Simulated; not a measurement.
With plane-wave PAW HSE06, BaZrO$_{3}$ in the cubic perovskite structure (Pm-3m) relaxes to a = 4.192 Å. Ba has 12 nearest neighbours from 2.96 Å (cuboctahedral); Zr has 6 nearest neighbours from 2.10 Å (octahedral).

It is gapped at this level: 4.72 eV (indirect). The valence maximum lies at R and the conduction minimum at Γ. Gap from HSE06 with spin–orbit coupling: 4.68 eV (at the special points and the edges found without it).

An equation-of-state fit gives a bulk modulus of 165 GPa. Bader charges are O -1.43, Ba +1.59, Zr +2.69 e.

Measured, for comparison: gap (eV) 5.30 [optical gap; temperature not stated; as given in Woong-Jhae Lee, Hyung Joon Kim, Jeonghun Kang et al., Annual Review of Materials Research (2017), arXiv:1707.09778] against 4.72 (4.68 with spin–orbit coupling); a (Å) 4.191 [temperature not stated; as given in arXiv:1010.1170] against 4.192; B₀ (GPa) 189 [temperature not stated; as given in M. Sepliarsky, R. Machado, S. Tinte et al., Physical review. B. (2023), arXiv:2212.03924] against 165. The calculation is for a static lattice.

The cell was relaxed with HSE06 under the symmetry of its start. No spin polarisation was allowed. The hybrid was solved on a coarse mesh, the path and, where they were found, the r²SCAN edge points; its band edges are the extreme levels among these. Spin–orbit coupling is left out wherever it is not named.

Potentials: the later of the program's two PAW sets.
